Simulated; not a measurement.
# The cluster K2F2+ (doublet): single points with varied inputs

Aim: run the cluster K2F2+ (doublet) under a spread of inputs, and see what each costs and gives.

Program: an electronic-structure code, Gaussian basis. Level of theory: the settings change from run to run. These are calculated values, not measurements.

13 further runs of the same task are left out: 12 that didn't finish, 1 set aside as unsound or not needed.

**1. The relaxed structure**

The geometry comes from an earlier relaxation with PBE0-D4 in a triple-zeta def2 set; it is a stationary point.

4 atoms, charge 1, spin multiplicity 2.

Atoms are counted from 1 here; the program's logs count them from 0.

Bond lengths: K1–F3 2.512 Å, K1–F4 2.512 Å, K2–F3 2.512 Å, K2–F4 2.512 Å. Angles: F3–K1–F4 45.7°, F3–K2–F4 45.7°, K1–F3–K2 134.3°, K1–F4–K2 134.3°.

**2. wPBEh/def2-mTZVP**

Options: multiplicity 4.

File in.yaml:

```yaml
crystal:
  periodic: [false, false, false]
  atoms:
    - {symbol: K, position_ang: [-1.584377, -1.683199, 0.118583]}
    - {symbol: K, position_ang: [1.585671, 1.681955, -0.118930]}
    - {symbol: F, position_ang: [0.121187, -0.045929, 0.966563]}
    - {symbol: F, position_ang: [-0.122472, 0.047163, -0.966216]}
basis:
  gaussian: {orbitals: def2-mTZVP}
total_charge: 1
magnetization: {spin_polarized: true, initial_magnetization: 3}
hamiltonian: {xc: {name: wPBEh}}
scf: {omitted_lower_state_checks: [starts]}
output: {forces: true}
```

Started as:

```bash
> dft run in.yaml --threads 2 --pin off --events-out ev --progress --plain --max-ram 4352MiB
```

Standard output (excerpt; [...] marks lines left out):

```text
Functional definition: wPBEh
  name "wPBEh"
  cite "Heyd, Scuseria & Ernzerhof, J. Chem. Phys. 118, 8207 (2003) doi:10.1063/1.1564060"
  cite "Krukau, Vydrov, Izmaylov & Scuseria, J. Chem. Phys. 125, 224106 (2006) doi:10.1063/1.2404663"
  cite "Heyd & Scuseria, J. Chem. Phys. 120, 7274 (2004) doi:10.1063/1.1668634"
  cite "Ernzerhof & Perdew, J. Chem. Phys. 109, 3313 (1998) doi:10.1063/1.476928"
  cite "Perdew, Burke & Ernzerhof, Phys. Rev. Lett. 77, 3865 (1996) doi:10.1103/PhysRevLett.77.3865"
  parent pbe
[...]
738 factors; integrals over basis functions are off by at most 1.1e-3 eV
72 factors; integrals over basis functions are off by at most 1.6e-5 eV
[...]
mean field -38060.92629545 eV, -1398.7132427353 hartree, gradient 3.6e-6 eV, S^2 3.754570; 0 other end points of the search recorded, 0 dependent functions left out
[...]
reference -38060.92635184 eV, -1398.7132448077 hartree; 29, 26 occupied and 45, 48 virtual orbitals, 738 factors
Total energy: -38060.92635184 eV, -1398.7132448077 hartree
Atom 0 at    -1.584377    -1.683199     0.118583 Å, force    -1.077844    -1.165503     0.187917 eV/Å
Atom 1 at     1.585671     1.681955    -0.118930 Å, force     1.106591     1.153385     0.024204 eV/Å
Atom 2 at     0.121187    -0.045929     0.966563 Å, force     0.095179    -0.035932     0.762082 eV/Å
Atom 3 at    -0.122472     0.047163    -0.966216 Å, force    -0.123927     0.048049    -0.974204 eV/Å
Dipole moment:     0.006427    -0.002136     0.055488 e Å
Checks for a lower state left out: starts
```

Run time: 9.5 s. Hardware: 2 threads of Arm Neoverse V1, shared host.

Largest force 1.599 eV/Å, ⟨S²⟩ 3.755.

**3. BLYP/pcseg-2**

Set apart from the defaults: D3(BJ) with three-body dispersion.

Changes to in.yaml since step 2:

```diff
@@ -8,7 +8,6 @@
 basis:
-  gaussian: {orbitals: def2-mTZVP}
+  gaussian: {orbitals: pcseg-2}
 total_charge: 1
-magnetization: {spin_polarized: true, initial_magnetization: 3}
-hamiltonian: {xc: {name: wPBEh}}
-scf: {omitted_lower_state_checks: [starts]}
+magnetization: {spin_polarized: true, initial_magnetization: 1}
+hamiltonian: {xc: {name: BLYP}, dispersion: d3bjatm}
 output: {forces: true}
```

The command is unchanged.

Standard output (excerpt; [...] marks lines left out):

```text
Functional definition: BLYP
  name "BLYP"
  cite "Becke, Phys. Rev. A 38, 3098 (1988) doi:10.1103/PhysRevA.38.3098"
  cite "Lee, Yang & Parr, Phys. Rev. B 37, 785 (1988) doi:10.1103/PhysRevB.37.785"
[...]
1044 factors; their error is unknown
[...]
mean field -38083.34183460 eV, -1399.5369986052 hartree, gradient 3.5e-5 eV, S^2 0.752610; 0 other end points of the search recorded, 0 dependent functions left out
[...]
reference -38083.34218809 eV, -1399.5370115958 hartree; 28, 27 occupied and 98, 99 virtual orbitals, 1044 factors
Total energy: -38083.47230484 eV, -1399.5417932982 hartree
Atom 0 at    -1.584377    -1.683199     0.118583 Å, force    -0.066405    -0.070106     0.005092 eV/Å
Atom 1 at     1.585671     1.681955    -0.118930 Å, force     0.066024     0.070479    -0.004857 eV/Å
Atom 2 at     0.121187    -0.045929     0.966563 Å, force     0.067336    -0.025872     0.532670 eV/Å
Atom 3 at    -0.122472     0.047163    -0.966216 Å, force    -0.066954     0.025498    -0.532906 eV/Å
Dipole moment:     0.001373    -0.001318    -0.000349 e Å
```

It took 5.5 s on 2 threads of Arm Neoverse V1, shared host.

Largest force 0.538 eV/Å, ⟨S²⟩ 0.753.

**4. RPA/STO-3G**

Set apart from the defaults: correlated electrons set to outside_noble_gas.

Changes to in.yaml since step 3:

```diff
@@ -8,6 +8,7 @@
 basis:
-  gaussian: {orbitals: pcseg-2}
+  gaussian: {orbitals: STO-3G}
 total_charge: 1
 magnetization: {spin_polarized: true, initial_magnetization: 1}
-hamiltonian: {xc: {name: BLYP}, dispersion: d3bjatm}
-output: {forces: true}
+hamiltonian: {xc: {name: r2SCAN}}
+correlation: {method: rpa, electrons: outside_noble_gas}
+scf: {omitted_lower_state_checks: [starts]}
```

Launched as before.

Standard output (excerpt; [...] marks lines left out):

```text
Functional definition: r2SCAN
  name "r2SCAN"
  cite "Furness, Kaplan, Ning, Perdew & Sun, J. Phys. Chem. Lett. 11, 8208 (2020) doi:10.1021/acs.jpclett.0c02405"
  cite "Furness, Kaplan, Ning, Perdew & Sun, J. Phys. Chem. Lett. 11, 9248 (2020) doi:10.1021/acs.jpclett.0c03077"
  parent r2scan
[...]
471 factors; integrals over basis functions are off by at most 9.4e-5 eV
[...]
mean field -37665.80507366 eV, -1384.1928056574 hartree, gradient 9.0e-6 eV, S^2 0.754041; 0 other end points of the search recorded, 0 dependent functions left out
20 core orbitals not correlated, not the lowest: weight in the atoms' cores, before any rotation towards them, 0.960 or more for the frozen orbitals, at most 0.040 for the correlated occupied ones
reference -37610.18270797 eV, -1382.1487214203 hartree; 8, 7 occupied and 8, 9 virtual orbitals, 471 factors
Total energy: -37614.33071282 eV, -1382.3011577872 hartree
Checks for a lower state left out: starts
```

Wall time 3 s (2 threads of Arm Neoverse V1, shared host).

⟨S²⟩ 0.754.

**5. revPBE0/def2-TZVP**

This run has restricted open-shell orbitals, atoms shaken by 0.08 Å, D3(BJ) with three-body dispersion.

File in.yaml:

```yaml
crystal:
  periodic: [false, false, false]
  atoms:
    - {symbol: K, position_ang: [-1.519794, -1.604324, 0.098330]}
    - {symbol: K, position_ang: [1.664631, 1.716890, 0.039425]}
    - {symbol: F, position_ang: [0.220247, 0.092222, 1.018277]}
    - {symbol: F, position_ang: [-0.080024, 0.069747, -0.980863]}
basis:
  gaussian: {orbitals: def2-TZVP}
total_charge: 1
magnetization: {spin_polarized: false, initial_magnetization: 1}
hamiltonian: {xc: {name: revPBE0}, dispersion: d3bjatm}
```

Same command.

Standard output (excerpt; [...] marks lines left out):

```text
Functional definition: revPBE0
  name "revPBE0"
  cite "Zhang & Yang, Phys. Rev. Lett. 80, 890 (1998) doi:10.1103/PhysRevLett.80.890"
  cite "Adamo & Barone, J. Chem. Phys. 110, 6158 (1999) doi:10.1063/1.478522"
  cite "Perdew, Burke & Ernzerhof, Phys. Rev. Lett. 77, 3865 (1996) doi:10.1103/PhysRevLett.77.3865"
[...]
1020 factors; their error is unknown
[...]
mean field -38074.97766239 eV, -1399.2296209461 hartree, gradient 5.5e-5 eV, S^2 0.750000; 7 other end points of the search recorded, 0 dependent functions left out
reference -38074.97773217 eV, -1399.2296235106 hartree; 28, 27 occupied and 100, 101 virtual orbitals, 1020 factors
Total energy: -38075.08783618 eV, -1399.2336697581 hartree
```

Run time: 23 s. Hardware: 2 threads of Arm Neoverse V1, shared host.

**6. revPBE0/ANO-RCC-VTZP**

File in.yaml:

```yaml
crystal:
  periodic: [false, false, false]
  atoms:
    - {symbol: K, position_ang: [-1.584377, -1.683199, 0.118583]}
    - {symbol: K, position_ang: [1.585671, 1.681955, -0.118930]}
    - {symbol: F, position_ang: [0.121187, -0.045929, 0.966563]}
    - {symbol: F, position_ang: [-0.122472, 0.047163, -0.966216]}
basis:
  gaussian: {orbitals: ANO-RCC-VTZP}
total_charge: 1
magnetization: {spin_polarized: true, initial_magnetization: 1}
hamiltonian: {xc: {name: revPBE0}}
```

The command is unchanged.

Standard output (excerpt; [...] marks lines left out):

```text
Functional definition: revPBE0
  name "revPBE0"
  cite "Zhang & Yang, Phys. Rev. Lett. 80, 890 (1998) doi:10.1103/PhysRevLett.80.890"
  cite "Adamo & Barone, J. Chem. Phys. 110, 6158 (1999) doi:10.1063/1.478522"
  cite "Perdew, Burke & Ernzerhof, Phys. Rev. Lett. 77, 3865 (1996) doi:10.1103/PhysRevLett.77.3865"
[...]
1188 factors; their error is unknown
[...]
mean field -38206.42980703 eV, -1404.0603981601 hartree, gradient 1.9e-5 eV, S^2 0.757009; 0 other end points of the search recorded, 0 dependent functions left out
reference -38206.42986652 eV, -1404.0604003465 hartree; 28, 27 occupied and 108, 109 virtual orbitals, 1188 factors
Total energy: -38206.42986652 eV, -1404.0604003465 hartree
Relativity: scalar
```

Run time: 8.5 s. Hardware: 2 threads of Arm Neoverse V1, shared host.

⟨S²⟩ 0.757.

**7. CAM-B3LYP/def2-SVP**

Set apart from the defaults: a point charge of 1.00 e beside it, D4 dispersion, the search for lower states set to off.

Changes to in.yaml since step 6:

```diff
@@ -8,5 +8,7 @@
 basis:
-  gaussian: {orbitals: ANO-RCC-VTZP}
+  gaussian: {orbitals: def2-SVP, point_charges: [{charge: 1.00, position_ang: [4.268, 0.896, -0.955]}]}
 total_charge: 1
 magnetization: {spin_polarized: true, initial_magnetization: 1}
-hamiltonian: {xc: {name: revPBE0}}
+hamiltonian: {xc: {name: CAM-B3LYP}, dispersion: d4}
+scf: {lower_state_search: off}
+output: {forces: true}
```

The command is unchanged.

Standard output (excerpt; [...] marks lines left out):

```text
Functional definition: CAM-B3LYP
  name "CAM-B3LYP"
  cite "Yanai, Tew & Handy, Chem. Phys. Lett. 393, 51 (2004) doi:10.1016/j.cplett.2004.06.011"
  cite "Iikura, Tsuneda, Yanai & Hirao, J. Chem. Phys. 115, 3540 (2001) doi:10.1063/1.1383587"
  cite "Becke, Phys. Rev. A 38, 3098 (1988) doi:10.1103/PhysRevA.38.3098"
  cite "Lee, Yang & Parr, Phys. Rev. B 37, 785 (1988) doi:10.1103/PhysRevB.37.785"
  cite "Vosko, Wilk & Nusair, Can. J. Phys. 58, 1200 (1980) doi:10.1139/p80-159"
[...]
  # Exact exchange under (alpha + beta erf(omega r))/r, Becke's under what is left of 1/r.
[...]
716 factors; integrals over basis functions are off by at most 3.2e-4 eV
228 factors; integrals over basis functions are off by at most 1.8e-4 eV
[...]
mean field -38067.57863589 eV, -1398.9577117374 hartree, gradient 2.9e-6 eV, S^2 0.754712; 0 other end points of the search recorded, 0 dependent functions left out
[...]
reference -38067.57879682 eV, -1398.9577176515 hartree; 28, 27 occupied and 48, 49 virtual orbitals, 716 factors
Total energy: -38067.61820154 eV, -1398.9591657484 hartree
Atom 0 at    -1.584377    -1.683199     0.118583 Å, force    -0.161502    -0.020915     0.028338 eV/Å
Atom 1 at     1.585671     1.681955    -0.118930 Å, force    -1.584526     0.055543     0.420456 eV/Å
Atom 2 at     0.121187    -0.045929     0.966563 Å, force     0.284864     0.182360    -0.356172 eV/Å
Atom 3 at    -0.122472     0.047163    -0.966216 Å, force     0.407701     0.150422     0.259353 eV/Å
Dipole moment:    -0.165131    -0.024636     0.053183 e Å
Checks for a lower state left out: stability, starts, cluster_reference, orbital_swaps, neighbouring_geometries, increment
```

Run time: 3.4 s. Hardware: 2 threads of Arm Neoverse V1, shared host.

Largest force 1.640 eV/Å, ⟨S²⟩ 0.755.

[end of part 1 of 2]
